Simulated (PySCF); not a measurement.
# SVWN5/STO-3G run of AlH2Cl (SMILES [H][Al]([H])[Cl])

What is the vertical singlet–triplet gap of AlH2Cl at SVWN5/STO-3G? Input form: a Python script.

Program for the calculation: PySCF 2.14.0.

7 further runs of the same task are left out: 7 set aside as unsound or not needed.

### Step 1. Starting point

The species is AlH2Cl (4 atoms), meant as a singlet with charge 0. As SMILES, `[H][Al]([H])[Cl]`. Geometry: a GFN2-xTB relaxation, a rough one for these elements and not checked as a minimum.

Bond lengths: Al1–Cl4 2.014 Å, Al1–H2 1.538 Å, Al1–H3 1.538 Å. Angles: H2–Al1–Cl4 121.9°, H3–Al1–Cl4 121.9°, H2–Al1–H3 116.1°.

### Step 2. The energy at SVWN5/STO-3G

Input file input.py:

```python
from pyscf import gto, dft

system = gto.M(
    atom=[
    ('Al', (0.049780, 0.082930, -0.002200)),
    ('H', (1.587020, 0.109500, 0.013310)),
    ('H', (-0.651090, 1.451440, -0.019500)),
    ('Cl', (-0.985710, -1.643880, 0.008400)),
],
    basis='sto-3g',
    verbose=3,
    charge=0,
    spin=0,
    max_memory=1860,
)

mf = dft.RKS(system)
mf.xc = 'svwn'
mf.conv_tol = 1e-10
mf.grids.level = 5
mf.kernel()
if not mf.converged:
    mf = mf.newton().run(mf.mo_coeff, mf.mo_occ)

etot = mf.e_tot
print(f'total energy: {etot:.8f} hartree')
```

On the command line:

```
$ OMP_NUM_THREADS=1 python input.py
```

Output:

```text
converged SCF energy = -693.314762068156
total energy: -693.31476207 hartree
```

Wall time 2.3 s (1 thread of Arm Neoverse N1, shared host); peak memory 0.14 GiB.

### Step 3. The triplet at the same level

Input file input.py:

```python
from pyscf import gto, dft

molecule = gto.M(
    atom='''
Al     0.049780     0.082930    -0.002200
H      1.587020     0.109500     0.013310
H     -0.651090     1.451440    -0.019500
Cl    -0.985710    -1.643880     0.008400
''',
    basis='sto-3g',
    verbose=4,
    max_memory=1860,
    charge=0,
    spin=2,
)

mf = dft.UKS(molecule, xc='svwn')
mf.conv_tol = 1e-10
mf.grids.level = 5
mf.kernel()
if not mf.converged:
    mf = mf.newton().run(mf.mo_coeff, mf.mo_occ)

etot = mf.e_tot
print('Final energy', etot)
```

On the command line:

```
$ OMP_NUM_THREADS=1 python input.py
```

Output:

```text
PySCF version 2.14.0

[INPUT] num. atoms = 4
[INPUT] num. electrons = 32
[INPUT] charge = 0
[INPUT] spin (= nelec alpha-beta = 2S) = 2
[INPUT] symmetry False subgroup None
[INPUT] Mole.unit = angstrom
[INPUT] Symbol           X                Y                Z      unit          X                Y                Z       unit  Magmom
[INPUT]  1 Al     0.049780000000   0.082930000000  -0.002200000000 AA    0.094070566481   0.156714987510  -0.004157397474 Bohr   0.0
[INPUT]  2 H      1.587020000000   0.109500000000   0.013310000000 AA    2.999033154207   0.206925010640   0.025152254718 Bohr   0.0
[INPUT]  3 H     -0.651090000000   1.451440000000  -0.019500000000 AA   -1.230381782443   2.742824086239  -0.036849659429 Bohr   0.0
[INPUT]  4 Cl    -0.985710000000  -1.643880000000   0.008400000000 AA   -1.862721938245  -3.106482981650   0.015873699446 Bohr   0.0

nuclear repulsion = 73.0114493092243
number of shells = 12
number of NR pGTOs = 60
number of NR cGTOs = 20
basis = sto-3g
ecp = {}

******** <class 'pyscf.dft.uks.UKS'> ********
method = UKS
initial guess = minao
damping factor = 0
level_shift factor = 0
DIIS = <class 'pyscf.scf.diis.CDIIS'>
diis_start_cycle = 1
diis_space = 8
diis_damp = 0
SCF conv_tol = 1e-10
SCF conv_tol_grad = None
SCF max_cycles = 50
direct_scf = True
direct_scf_tol = 1e-13
number electrons alpha = 17  beta = 15
XC library pyscf.dft.libxc version 7.0.0
    S. Lehtola, C. Steigemann, M. J.T. Oliveira, and M. A.L. Marques.,  SoftwareX 7, 1–5 (2018)
XC functionals = svwn
    P. A. M. Dirac.,  Math. Proc. Cambridge Philos. Soc. 26, 376 (1930)
    F. Bloch.,  Z. Phys. 57, 545 (1929)
    S. H. Vosko, L. Wilk, and M. Nusair.,  Can. J. Phys. 58, 1200 (1980)
radial grids:
    Treutler-Ahlrichs [JCP 102, 346 (1995); DOI:10.1063/1.469408] (M4) radial grids

becke partition: Becke, JCP 88, 2547 (1988); DOI:10.1063/1.454033
pruning grids: <function nwchem_prune>
grids dens level: 5
symmetrized grids: False
atomic radii adjust function: <function treutler_atomic_radii_adjust>
small_rho_cutoff = 0
Set gradient conv threshold to 1e-05
tot grids = 133176
init E= -692.864461387014
[... the frontier-level lines of each cycle are left out ...]


cycle= 1 E= -693.010094098109  delta_E= -0.146  |g|= 0.155  |ddm|= 1.88


cycle= 2 E= -692.791488401441  delta_E= 0.219  |g|= 0.387  |ddm|= 1.49


cycle= 3 E= -693.05327119441  delta_E= -0.262  |g|= 0.0164  |ddm|= 1.16


cycle= 4 E= -693.053044067918  delta_E= 0.000227  |g|= 0.0167  |ddm|= 0.0937


cycle= 5 E= -693.053543738102  delta_E= -0.0005  |g|= 0.00231  |ddm|= 0.0655


cycle= 6 E= -693.05355186761  delta_E= -8.13e-06  |g|= 0.000523  |ddm|= 0.0134


cycle= 7 E= -693.053552531487  delta_E= -6.64e-07  |g|= 0.000257  |ddm|= 0.00867


cycle= 8 E= -693.053552684439  delta_E= -1.53e-07  |g|= 0.000132  |ddm|= 0.00247


cycle= 9 E= -693.053552709749  delta_E= -2.53e-08  |g|= 5.93e-05  |ddm|= 0.000519


cycle= 10 E= -693.053552715957  delta_E= -6.21e-09  |g|= 1.18e-06  |ddm|= 0.000209


cycle= 11 E= -693.05355271596  delta_E= -2.61e-12  |g|= 1.63e-07  |ddm|= 4.76e-06


Extra cycle  E= -693.053552715959  delta_E= 1.14e-12  |g|= 7.18e-07  |ddm|= 3.01e-06
converged SCF energy = -693.053552715959  <S^2> = 2.0009176  2S+1 = 3.0006116
Final energy -693.0535527159587
```

Wall time 3.6 s (1 thread of Arm Neoverse N1, shared host); peak memory 0.14 GiB.

### Step 4. Summary of results

Level: SVWN5/STO-3G.

```
                                        quantity          value
                           singlet: total energy  -693.31476 Eh
                          singlet: dipole moment         1.96 D
                            singlet: HOMO energy       -4.47 eV
                            singlet: LUMO energy        2.17 eV
                          singlet: HOMO–LUMO gap        6.64 eV
                           triplet: total energy  -693.05355 Eh
                          triplet: dipole moment         1.88 D
                                   triplet: ⟨S²⟩          2.001
vertical energy of the triplet above the singlet       7.108 eV
```

What this shows: At this shape the triplet lies 7.11 eV (686 kJ/mol) above the singlet. In a minimal basis such a difference can be off by several eV, whatever the method. Mulliken charges (singlet) run from -0.40 on Cl4 to +0.76 on Al1; they depend strongly on the basis.
